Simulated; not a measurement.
In plane-wave PAW PBE, LaAlO$_{3}$ in the cubic perovskite structure (Pm-3m) relaxes to a = 3.812 Å. Al has 6 nearest neighbours from 1.91 Å (octahedral); La has 12 nearest neighbours from 2.70 Å (cuboctahedral). Its formation energy from the elements is -3.25 eV/atom, with no fitted shifts.

It is gapped at this level: 3.50 eV (indirect). The valence maximum lies at R and the conduction minimum at Γ. HSE06 on the same cell gives 4.81 eV. Gap from PBE with spin–orbit coupling: 3.49 eV.

An equation-of-state fit gives a bulk modulus of 192 GPa. The relaxed-ion elastic constants in GPa are C11 = 327, C12 = 124, C44 = 151. The elastic constants imply a Debye temperature near 662 K. Perturbation theory gives ε∞ = 4.83. Letting the ions move raises it to ε0 = 41.6. Born charges are O -2.47, Al +2.93, La +4.49 e. The phonon dispersion is unstable, down to 111i cm⁻¹. Without the LO–TO term the highest mode at Γ lies at 638 cm⁻¹. Bader charges are O -1.55, Al +2.55, La +2.08 e.

Measured, for comparison: a (Å) 3.810 [high temperature; as given in Fedwa El-Mellouhi, Edward N. Brothers, Melissa J. Lucero et al., Physical Review B (2013), arXiv:1211.6371] against 3.812. The calculation is for a static lattice.

This is a known high-temperature phase of the composition, computed here at zero pressure and temperature. Symmetry was held in the PBE relaxation. The references are the lowest solids computed at this level, not always the standard phases (solids in place of the gases). Spin–orbit coupling is left out wherever it is not named.

Potentials: the later of the program's two PAW sets.
